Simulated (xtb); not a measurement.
xtb input (GFN1-xTB):

```bash
xtb mol.xyz --gfn 1 --sp --chrg -1 --uhf 1
```
mol.xyz:
```
2

Na    -0.00000000    -0.00000000    -1.52231061
Cl     0.00000000     0.00000000     0.98502451
```

Output:

```
-----------------------------------------------------------
     |                   =====================                   |
     |                           x T B                           |
     |                   =====================                   |
     |                         S. Grimme                         |
     |          Mulliken Center for Theoretical Chemistry        |
     |                    University of Bonn                     |
      -----------------------------------------------------------

   xtb is free software: you can redistribute it and/or modify it under
   the terms of the GNU Lesser General Public License as published by
   the Free Software Foundation, either version 3 of the License, or
   (at your option) any later version.

   xtb is distributed in the hope that it will be useful,
   but WITHOUT ANY WARRANTY; without even the implied warranty of
   MERCHANTABILITY or FITNESS FOR A PARTICULAR PURPOSE.  See the
   GNU Lesser General Public License for more details.

   Cite this work as:
   * C. Bannwarth, E. Caldeweyher, S. Ehlert, A. Hansen, P. Pracht,
     J. Seibert, S. Spicher, S. Grimme, WIREs Comput. Mol. Sci., 2020, 11,
     e01493. DOI: 10.1002/wcms.1493

   for GFN2-xTB:
   * C. Bannwarth, S. Ehlert and S. Grimme., J. Chem. Theory Comput., 2019,
     15, 1652-1671. DOI: 10.1021/acs.jctc.8b01176
   for GFN1-xTB:
   * S. Grimme, C. Bannwarth, P. Shushkov, J. Chem. Theory Comput., 2017,
     13, 1989-2009. DOI: 10.1021/acs.jctc.7b00118
   for GFN0-xTB:
   * P. Pracht, E. Caldeweyher, S. Ehlert, S. Grimme, ChemRxiv, 2019, preprint.
     DOI: 10.26434/chemrxiv.8326202.v1
   for GFN-FF:
   * S. Spicher and S. Grimme, Angew. Chem. Int. Ed., 2020, 59, 15665-15673.
     DOI: 10.1002/anie.202004239

   for ALPB and GBSA implicit solvation:
   * S. Ehlert, M. Stahn, S. Spicher, S. Grimme, J. Chem. Theory Comput.,
     2021, 17, 4250-4261. DOI: 10.1021/acs.jctc.1c00471

   for ddCOSMO and CPCM-X implicit solvation:
   * M. Stahn, S. Ehlert, S. Grimme, J. Phys. Chem. A,
     2023, XX, XXXX-XXXX. DOI: 10.1021/acs.jpca.3c04382

   for DFT-D4:
   * E. Caldeweyher, C. Bannwarth and S. Grimme, J. Chem. Phys., 2017,
     147, 034112. DOI: 10.1063/1.4993215
   * E. Caldeweyher, S. Ehlert, A. Hansen, H. Neugebauer, S. Spicher,
     C. Bannwarth and S. Grimme, J. Chem. Phys., 2019, 150, 154122.
     DOI: 10.1063/1.5090222
   * E. Caldeweyher, J.-M. Mewes, S. Ehlert and S. Grimme, Phys. Chem. Chem. Phys.
     2020, 22, 8499-8512. DOI: 10.1039/D0CP00502A

   for sTDA-xTB:
   * S. Grimme and C. Bannwarth, J. Chem. Phys., 2016, 145, 054103.
     DOI: 10.1063/1.4959605

   in the mass-spec context:
   * V. Asgeirsson, C. Bauer and S. Grimme, Chem. Sci., 2017, 8, 4879.
     DOI: 10.1039/c7sc00601b
   * J. Koopman and S. Grimme, ACS Omega 2019, 4, 12, 15120-15133.
     DOI: 10.1021/acsomega.9b02011

   for metadynamics refer to:
   * S. Grimme, J. Chem. Theory Comput., 2019, 155, 2847-2862
     DOI: 10.1021/acs.jctc.9b00143

   for SPH calculations refer to:
   * S. Spicher and S. Grimme, J. Chem. Theory Comput., 2021, 17, 1701-1714
     DOI: 10.1021/acs.jctc.0c01306

   for ONIOM refer to:
   * C. Plett, A. Katbashev, S. Ehlert, S. Grimme, M. Bursch,
     Phys. Chem. Chem. Phys., 2023, 25, 17860-17868. DOI: 10.1039/D3CP02178E

   for DIPRO refer to:
   * J. Kohn, N. Gildemeister, S. Grimme, D. Fazzi, A. Hansen,
     J. Chem. Phys., 2023, just accepted.

   for PTB refer to:
   * S. Grimme, M. Mueller, A. Hansen, J. Chem. Phys., 2023, 158, 124111.
     DOI: 10.1063/5.0137838

   with help from (in alphabetical order)
   P. Atkinson, C. Bannwarth, F. Bohle, G. Brandenburg, E. Caldeweyher
   M. Checinski, S. Dohm, S. Ehlert, S. Ehrlich, I. Gerasimov, C. Hölzer
   A. Katbashev, J. Kohn, J. Koopman, C. Lavigne, S. Lehtola, F. März, M. Müller,
   F. Musil, H. Neugebauer, J. Pisarek, C. Plett, P. Pracht, F. Pultar,
   J. Seibert, P. Shushkov, S. Spicher, M. Stahn, M. Steiner, T. Strunk,
   J. Stückrath, T. Rose, and J. Unsleber

   ID    Z sym.   atoms
    1   11 Na     1
    2   17 Cl     2

           -------------------------------------------------
          |                Calculation Setup                |
           -------------------------------------------------

           -------------------------------------------------
          |                 G F N 1 - x T B                 |
           -------------------------------------------------

        Reference                      10.1021/acs.jctc.7b00118
      * Hamiltonian:
        H0-scaling (s, p, d)           1.850000    2.250000    2.000000
        zeta-weighting                 0.000000
      * Dispersion:
        s8                             2.400000
        a1                             0.630000
        a2                             5.000000
        s9                             0.000000
      * Repulsion:
        kExp                           1.500000
        rExp                           1.000000
      * Coulomb:
        alpha                          2.000000
        third order                    atomic
        anisotropic                    false
      * Halogen bond correction:
        rad-scale                      1.300000
        damping                        0.440000

          ...................................................
          :                      SETUP                      :
          :.................................................:
          :  # basis functions                  14          :
          :  # atomic orbitals                  13          :
          :  # shells                            5          :
          :  # electrons                         9          :
          :  # halogen bonds                     0          :
          :  max. iterations                   250          :
          :  Hamiltonian                  GFN1-xTB          :
          :  restarted?                      false          :
          :  GBSA solvation                  false          :
          :  PC potential                    false          :
          :  electronic temp.          300.0000000     K    :
          :  accuracy                    1.0000000          :
          :  -> integral cutoff          0.2500000E+02      :
          :  -> integral neglect         0.1000000E-07      :
          :  -> SCF convergence          0.1000000E-05 Eh   :
          :  -> wf. convergence          0.2000000E-04 e    :
          :  Broyden damping             0.4000000          :
          :  net charge                         -1          :
          :  unpaired electrons                  1          :
          ...................................................

 iter      E             dE          RMSdq      gap      omega  full diag
   1     -4.7103468 -0.471035E+01  0.390E+00    1.35       0.0  T
   2     -4.7108539 -0.507044E-03  0.224E+00    1.35       1.0  T
   3     -4.7110777 -0.223819E-03  0.651E-02    1.36       1.1  T
   4     -4.7110778 -0.982479E-07  0.230E-02    1.36       3.1  T
   5     -4.7110778 -0.115473E-07  0.124E-03    1.36      57.1  T
   6     -4.7110778 -0.132854E-10  0.324E-04    1.36     218.0  T
   7     -4.7110778 -0.332445E-11  0.217E-07    1.36  100000.0  T
   8     -4.7110778  0.177636E-14  0.101E-07    1.36  100000.0  T

   *** convergence criteria satisfied after 8 iterations ***

         #    Occupation            Energy/Eh            Energy/eV
      -------------------------------------------------------------
         1        2.0000           -0.6610828             -17.9890
         2        2.0000           -0.2927287              -7.9656
         3        2.0000           -0.2915707              -7.9340
         4        2.0000           -0.2915707              -7.9340
         5        1.0000           -0.0185315              -0.5043 (HOMO)
         6                          0.0314014               0.8545 (LUMO)
         7                          0.0314014               0.8545
         8                          0.1744437               4.7469
         9                          0.2043009               5.5593
        10                          0.2043009               5.5593
       ...                                ...                  ...
        13                          0.2056390               5.5957
      -------------------------------------------------------------
                  HL-Gap            0.0499329 Eh            1.3587 eV
             Fermi-level           -0.0744664 Eh           -2.0263 eV

 SCC (total)                   0 d,  0 h,  0 min,  0.002 sec
 SCC setup                      ...        0 min,  0.000 sec (  3.615%)
 Dispersion                     ...        0 min,  0.000 sec (  1.174%)
 classical contributions        ...        0 min,  0.000 sec (  0.919%)
 integral evaluation            ...        0 min,  0.000 sec ( 20.757%)
 iterations                     ...        0 min,  0.001 sec ( 49.162%)
 molecular gradient             ...        0 min,  0.000 sec ( 16.509%)
 printout                       ...        0 min,  0.000 sec (  6.812%)

         :::::::::::::::::::::::::::::::::::::::::::::::::::::
         ::                     SUMMARY                     ::
         :::::::::::::::::::::::::::::::::::::::::::::::::::::
         :: total energy              -4.709981353798 Eh    ::
         :: gradient norm              0.004959177424 Eh/a0 ::
         :: HOMO-LUMO gap              1.358742853895 eV    ::
         ::.................................................::
         :: SCC energy                -4.711077783127 Eh    ::
         :: -> electrostatic           0.091621772182 Eh    ::
         :: repulsion energy           0.001333086621 Eh    ::
         :: dispersion energy         -0.000236657292 Eh    ::
         :: halogen bond corr.         0.000000000000 Eh    ::
         :: add. restraining           0.000000000000 Eh    ::
         :: total charge              -1.000000000004 e     ::
         :::::::::::::::::::::::::::::::::::::::::::::::::::::

           -------------------------------------------------
          |                Property Printout                |
           -------------------------------------------------

    * Orbital Energies and Occupations

         #    Occupation            Energy/Eh            Energy/eV
      -------------------------------------------------------------
         1        2.0000           -0.6610828             -17.9890
         2        2.0000           -0.2927287              -7.9656
         3        2.0000           -0.2915707              -7.9340
         4        2.0000           -0.2915707              -7.9340
         5        1.0000           -0.0185315              -0.5043 (HOMO)
         6                          0.0314014               0.8545 (LUMO)
         7                          0.0314014               0.8545
         8                          0.1744437               4.7469
         9                          0.2043009               5.5593
        10                          0.2043009               5.5593
        11                          0.2049221               5.5762
        12                          0.2056390               5.5957
        13                          0.2056390               5.5957
      -------------------------------------------------------------
                  HL-Gap            0.0499329 Eh            1.3587 eV
             Fermi-level           -0.0744664 Eh           -2.0263 eV

  Mulliken/CM5 charges         n(s)   n(p)   n(d)
     1Na   -0.17456 -0.09558   0.844  0.331  0.000
     2Cl   -0.82544 -0.90442   1.929  5.896  0.000

Wiberg/Mayer (AO) data.
largest (>0.10) Wiberg bond orders for each atom

 ---------------------------------------------------------------------------
     #   Z sym  total        # sym  WBO       # sym  WBO       # sym  WBO
Note: The following floating-point exceptions are signalling: IEEE_DENORMAL
normal termination of xtb
 ---------------------------------------------------------------------------
     1  11 Na   0.337 --     2 Cl   0.337
     2  17 Cl   0.337 --     1 Na   0.337
 ---------------------------------------------------------------------------

Topologies differ in total number of bonds
Writing topology from bond orders to xtbtopo.mol

 dipole moment from electron density (au)
     X       Y       Z
  -0.0000   0.0000   0.5479  total (Debye):    1.393

           -------------------------------------------------
          | TOTAL ENERGY               -4.709981353798 Eh   |
          | GRADIENT NORM               0.004959177424 Eh/α |
          | HOMO-LUMO GAP               1.358742853895 eV   |
           -------------------------------------------------

------------------------------------------------------------------------
------------------------------------------------------------------------
 total:
 SCF:
```
